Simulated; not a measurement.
## Computed properties of Ag2PdO2

Ag$_{2}$PdO$_{2}$:
```xyz
5
Lattice="-1.5051 2.2770 4.9688 1.5051 -2.2770 4.9688 1.5051 2.2770 -4.9688" Properties=species:S:1:pos:R:3 pbc="T T T"
Pd     0.0000     0.0000     0.0000
O      0.0000     2.2770     3.5855
O      1.5051     0.0000     1.3833
Ag     0.0000     0.0000     3.5542
Ag     0.0000     0.0000     6.3833
```

Space group Immm (No. 71); conventional cell a = 3.0102 Å, b = 4.5540 Å, c = 9.9375 Å, α = 90.00°, β = 90.00°, γ = 90.00°.

Method: DFT-r²SCAN with PAW potentials. Geometry: relaxed at this level of theory. Other levels are named where they apply.

### Cell and energy

```yaml
volume_per_atom: 13.62 Å³
density: 8.63 g/cm³
Formation energy from the elements (no fitted shifts): -0.30 eV/atom
```

### Electronic structure

```yaml
band_gap: 0.26 eV (indirect)
valence_band_maximum: at W (k = 0.250, 0.250, 0.250 in fractions of the reciprocal vectors)
conduction_band_minimum: at Γ
smallest_direct_gap_on_the_standard_path: 1.12 eV
electron_effective_mass: 0.44, 0.56, 0.83 mₑ (principal values)
hole_effective_mass: 0.21, 1.0, 13 mₑ (principal values)
```

### Mechanics

```yaml
Bulk modulus (Birch–Murnaghan fit): 97.4 GPa
Pressure derivative B′: 7.9
```

### Charges

```yaml
bader_charges: Pd +0.81, O -0.97, Ag +0.56 e
```

Measured values beside these (the calculation is for a static lattice, so differences also hold thermal and zero-point effects unless the basis says static lattice):

| quantity | measured | r²SCAN | basis and source |
|---|---|---|---|
| gap (eV) | 0.18 | 0.26 (no spin–orbit coupling) | electrical transport; temperature not stated; as given in Jiangang He, Cesare Franchini, Journal of Physics Condensed Matter (2017), arXiv:1706.08159 |

The workflow started from an entry of the Crystallography Open Database (COD). Whether it is the stable phase at ambient conditions was not checked. Symmetry was held in the r²SCAN relaxation; its stability against distortions is not shown here. No spin polarisation was allowed. The references are the lowest solids computed at this level, not always the standard phases (solids in place of the gases). Spin–orbit coupling is left out wherever it is not named.

Potentials: the later of the program's two PAW sets.
